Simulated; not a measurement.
We consider chalcopyrite ZnSiP2, described by LDA (plane waves, PAW).

Run with plane-wave cutoff 520 eV, 10×10×10 k mesh, Fermi–Dirac smearing 0.01 eV, scalar-relativistic PAW data made under PBE.

Cell (measured lattice):

Space group I-42d (No. 122); a = b = 5.399 Å, c = 10.435 Å, α = β = γ = 90.00°

| atom | site | symmetry | x | y | z |
|---|---|---|---|---|---|
| Zn | 4a | -4.. | 0.0000 | 0.0000 | 0.0000 |
| Si | 4b | -4.. | 0.0000 | 0.0000 | 0.5000 |
| P | 8d | .2. | 0.2653 | 0.2500 | 0.1250 |
(The calculation used a cell of 8 atoms; values per cell refer to that cell.)

**Question.** Estimate the band gap that the calculation returns.

**Answer.** 
- band gap = 1.13 eV (direct)

Measured, for comparison: band gap 2.1 eV (temperature not stated, not corrected to a static lattice, single crystal, optical, our sources range from 2.07 to 2.30; as tabulated in Martinez et al. (2015), arXiv:1506.05371). Computed (rounded) less measured: band gap -0.97 eV (-0.94 eV to -1.17 eV over the range).

Note: cell and atoms aren't relaxed at this level (largest force component 0.06 eV/Å, pressure -3.5 GPa).
